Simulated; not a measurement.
With DFT-LDA with PAW potentials, AlRu in the CsCl type structure (Pm-3m) relaxes to a = 2.954 Å. Its formation energy from the elements is -0.65 eV/atom, with no fitted shifts.

Electronic character: metallic (no gap).

The bulk modulus is 231 GPa. The relaxed-ion elastic constants in GPa are C11 = 358, C12 = 168, C44 = 140. The elastic constants imply a Debye temperature near 539 K. The highest mode at Γ lies at 325 cm^-1.

Measured, for comparison: ΔH_f (eV/atom) -0.64 [room temperature; 298 K; as given in Amanda Wang, Ryan Kingsbury, Matthew McDermott et al., Scientific Reports (2021), doi:10.1038/s41598-021-94550-5] against -0.65. The calculation is for a static lattice.

Symmetry was held in the LDA relaxation; of distortions, only those at the zone centre were tested. The run is not spin-polarised. As this level gives no gap, shear constants depend on the k-mesh and smearing (Fermi–Dirac, 0.1 eV here). As this level gives no gap, phonon frequencies hold no LO–TO term and depend on the k-mesh and smearing (Fermi–Dirac, 0.1 eV here). The references are the lowest solids computed at this level, not always the standard phases. Scalar-relativistic: spin–orbit coupling is off unless named, which matters more the heavier the elements.

Potentials: the earlier of the program's two PAW sets. The files were generated under PBE; for other functionals the program regenerates the frozen cores, and for LDA and PBEsol the local potential too.
